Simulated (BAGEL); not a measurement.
# HF/3-21G (density fitting with cc-pvqz-jkfit) run of C4H8 (isobutene)

What is the energy change on altering one bond length of C4H8 (isobutene) at HF/3-21G (density fitting with cc-pvqz-jkfit)? 

The calculation is run with BAGEL 1.2.2.

**Experimental background.**

NIST CCCBDB quotes, for the gas: dipole moment 0.5 D.

The results are compared with them further down.

**1. The system as given**

C4H8 has 12 atoms, charge 0, and is taken as a singlet. SMILES: `C=C(C)C`. The shape is that of a PBE0-D4/def2-TZVP optimisation.

Bond lengths: C1–C2 1.329 Å, C2–C3 1.496 Å, C2–C4 1.496 Å, C1–H5 1.085 Å, C1–H6 1.085 Å, C3–H7 1.095 Å, C3–H8 1.091 Å, C3–H9 1.095 Å, C4–H10 1.095 Å, C4–H11 1.091 Å, C4–H12 1.095 Å. Some angles: C1–C2–C3 122.2°, C1–C2–C4 122.2°, C3–C2–C4 115.7°, C2–C1–H5 121.4°, C2–C1–H6 121.4°, C2–C3–H7 110.8°, C2–C3–H8 111.8°, C2–C3–H9 110.8°, C2–C4–H10 110.8°, C2–C4–H11 111.8°.

**2. A single-point energy at HF/3-21G (density fitting with cc-pvqz-jkfit)**

Contents of input.json:

```json
{ "bagel": [

{
  "title": "molecule",
  "basis": "3-21g",
  "df_basis": "cc-pvqz-jkfit",
  "angstrom": true,
  "geometry": [
    { "atom": "C", "xyz": [   -0.574120,    1.411480,   -0.250890 ] },
    { "atom": "C", "xyz": [   -0.080110,    0.196690,   -0.034980 ] },
    { "atom": "C", "xyz": [    0.052960,   -0.375770,    1.340390 ] },
    { "atom": "C", "xyz": [    0.379100,   -0.686080,   -1.151630 ] },
    { "atom": "H", "xyz": [   -0.665480,    1.815140,   -1.253360 ] },
    { "atom": "H", "xyz": [   -0.904100,    2.041770,    0.567700 ] },
    { "atom": "H", "xyz": [   -0.516670,   -1.306910,    1.430310 ] },
    { "atom": "H", "xyz": [   -0.299190,    0.318290,    2.104310 ] },
    { "atom": "H", "xyz": [    1.096630,   -0.627710,    1.556930 ] },
    { "atom": "H", "xyz": [   -0.178340,   -1.628870,   -1.155760 ] },
    { "atom": "H", "xyz": [    0.254300,   -0.208180,   -2.123920 ] },
    { "atom": "H", "xyz": [    1.435040,   -0.949860,   -1.029100 ] }
  ]
},
{ "title": "hf" },
{ "title": "print", "file": "orbitals.molden", "orbitals": true }

]}
```

Launch:

```
BAGEL_NUM_THREADS=1 BAGEL input.json > input.out
```

Output:

```text
* using 1 threads per process

  ===============================================================
  ===============================================================

  *** Geometry ***

  { "atom" : "C", "xyz" : [     -1.084930,      2.667311,     -0.474113 ] },
  { "atom" : "C", "xyz" : [     -0.151386,      0.371690,     -0.066103 ] },
  { "atom" : "C", "xyz" : [      0.100080,     -0.710102,      2.532970 ] },
  { "atom" : "C", "xyz" : [      0.716395,     -1.296503,     -2.176265 ] },
  { "atom" : "H", "xyz" : [     -1.257575,      3.430117,     -2.368507 ] },
  { "atom" : "H", "xyz" : [     -1.708501,      3.858386,      1.072798 ] },
  { "atom" : "H", "xyz" : [     -0.976365,     -2.469702,      2.702894 ] },
  { "atom" : "H", "xyz" : [     -0.565387,      0.601481,      3.976570 ] },
  { "atom" : "H", "xyz" : [      2.072330,     -1.186200,      2.942171 ] },
  { "atom" : "H", "xyz" : [     -0.337014,     -3.078118,     -2.184070 ] },
  { "atom" : "H", "xyz" : [      0.480557,     -0.393403,     -4.013627 ] },
  { "atom" : "H", "xyz" : [      2.711833,     -1.794975,     -1.944717 ] },

  Number of auxiliary basis functions:      832

  Since a DF basis is specified, we compute 2- and 3-index integrals:
    o Being stored without compression. Storage requirement is 0.018 GB

  Number of basis functions:       52
  Number of electrons      :       32

    * METHOD: MOLECULE                             0.72

  *** RHF ***

  === Nuclear Repulsion ===
   120.1760345125

      * DIIS with orbital gradients will be used.

  === RHF iteration (3-21g) ===
      0       -155.16382014          0.01863548           0.06
      1       -155.23917408          0.00468805           0.06
      2       -155.24548903          0.00147755           0.06
      3       -155.24608393          0.00014173           0.06
      4       -155.24609471          0.00005411           0.06
      5       -155.24609603          0.00002296           0.06
      6       -155.24609632          0.00000723           0.06
      7       -155.24609636          0.00000235           0.06
      8       -155.24609636          0.00000047           0.06
      9       -155.24609636          0.00000013           0.06
     10       -155.24609636          0.00000004           0.06
     11       -155.24609636          0.00000001           0.06
    * SCF iteration converged.

    * Permanent dipole moment:
           (   -0.072214,     0.177958,    -0.031609) a.u.

    * METHOD: HF                                   0.90

    * METHOD: PRINT                                0.01

  ===============================================================
```

It took 1.8 s on 1 thread of Arm Neoverse V1, shared host.

**3. The distorted shape, same level**

Contents of input.json:

```json
{ "bagel": [

{
  "title": "molecule",
  "basis": "3-21g",
  "df_basis": "cc-pvqz-jkfit",
  "angstrom": true,
  "geometry": [
    { "atom": "C", "xyz": [   -0.711887,    1.676319,    0.084115 ] },
    { "atom": "C", "xyz": [   -0.217877,    0.461529,    0.300025 ] },
    { "atom": "C", "xyz": [   -0.084807,   -0.110931,    1.675395 ] },
    { "atom": "C", "xyz": [    0.379100,   -0.686080,   -1.151630 ] },
    { "atom": "H", "xyz": [   -0.803247,    2.079979,   -0.918355 ] },
    { "atom": "H", "xyz": [   -1.041867,    2.306609,    0.902705 ] },
    { "atom": "H", "xyz": [   -0.654437,   -1.042071,    1.765315 ] },
    { "atom": "H", "xyz": [   -0.436957,    0.583129,    2.439315 ] },
    { "atom": "H", "xyz": [    0.958863,   -0.362871,    1.891935 ] },
    { "atom": "H", "xyz": [   -0.178340,   -1.628870,   -1.155760 ] },
    { "atom": "H", "xyz": [    0.254300,   -0.208180,   -2.123920 ] },
    { "atom": "H", "xyz": [    1.435040,   -0.949860,   -1.029100 ] }
  ]
},
{ "title": "hf" },
{ "title": "print", "file": "orbitals.molden", "orbitals": true }

]}
```

Launch:

```
BAGEL_NUM_THREADS=1 BAGEL input.json > input.out
```

Output:

```text
* using 1 threads per process

  ===============================================================
  ===============================================================

  *** Geometry ***

  { "atom" : "C", "xyz" : [     -1.345271,      3.167784,      0.158954 ] },
  { "atom" : "C", "xyz" : [     -0.411728,      0.872163,      0.566965 ] },
  { "atom" : "C", "xyz" : [     -0.160262,     -0.209629,      3.166038 ] },
  { "atom" : "C", "xyz" : [      0.716395,     -1.296503,     -2.176265 ] },
  { "atom" : "H", "xyz" : [     -1.517917,      3.930591,     -1.735439 ] },
  { "atom" : "H", "xyz" : [     -1.968843,      4.358859,      1.705865 ] },
  { "atom" : "H", "xyz" : [     -1.236707,     -1.969229,      3.335962 ] },
  { "atom" : "H", "xyz" : [     -0.825729,      1.101954,      4.609637 ] },
  { "atom" : "H", "xyz" : [      1.811988,     -0.685727,      3.575239 ] },
  { "atom" : "H", "xyz" : [     -0.337014,     -3.078118,     -2.184070 ] },
  { "atom" : "H", "xyz" : [      0.480557,     -0.393403,     -4.013627 ] },
  { "atom" : "H", "xyz" : [      2.711833,     -1.794975,     -1.944717 ] },

  Number of auxiliary basis functions:      832

  Since a DF basis is specified, we compute 2- and 3-index integrals:
    o Being stored without compression. Storage requirement is 0.018 GB

  Number of basis functions:       52
  Number of electrons      :       32

    * METHOD: MOLECULE                             0.72

  *** RHF ***

  === Nuclear Repulsion ===
   112.9061560012

      * DIIS with orbital gradients will be used.

  === RHF iteration (3-21g) ===
      0       -155.11228243          0.01794135           0.06
      1       -155.18414714          0.00493906           0.06
      2       -155.19034403          0.00166840           0.06
      3       -155.19110694          0.00046881           0.08
      4       -155.19115838          0.00010487           0.06
      5       -155.19116527          0.00002610           0.06
      6       -155.19116573          0.00000947           0.06
      7       -155.19116579          0.00000340           0.06
      8       -155.19116580          0.00000072           0.06
      9       -155.19116580          0.00000025           0.06
     10       -155.19116580          0.00000012           0.06
     11       -155.19116580          0.00000003           0.06
     12       -155.19116580          0.00000001           0.06
     13       -155.19116580          0.00000000           0.06
    * SCF iteration converged.

    * Permanent dipole moment:
           (   -0.074195,     0.182172,    -0.029084) a.u.

    * METHOD: HF                                   1.04

    * METHOD: PRINT                                0.01

  ===============================================================
```

It took 1.9 s on 1 thread of Arm Neoverse V1, shared host.

**4. Outcome**

Level: HF/3-21G (density fitting with cc-pvqz-jkfit).

```
                                                         quantity          value
                                        first shape: total energy  -155.24610 Eh
                                       first shape: dipole moment         0.49 D
                                         first shape: HOMO energy       -9.37 eV
                                         first shape: LUMO energy        5.23 eV
                                       first shape: HOMO–LUMO gap       14.60 eV
                                    distorted shape: total energy  -155.19117 Eh
                                   distorted shape: dipole moment         0.51 D
                                     distorted shape: HOMO energy       -9.61 eV
                                     distorted shape: LUMO energy        5.33 eV
                                   distorted shape: HOMO–LUMO gap       14.94 eV
energy change with the C2–C4 bond stretched from 1.496 to 1.944 Å       1.495 eV
```

What this shows: With the C2–C4 bond stretched from 1.496 to 1.944 Å the energy rises by 1.49 eV (34 kcal/mol). The first shape isn't relaxed at this level, so the change isn't measured from a minimum. The measured dipole moment is 0.50 D (NIST CCCBDB); the computed value is within 0.01 D.
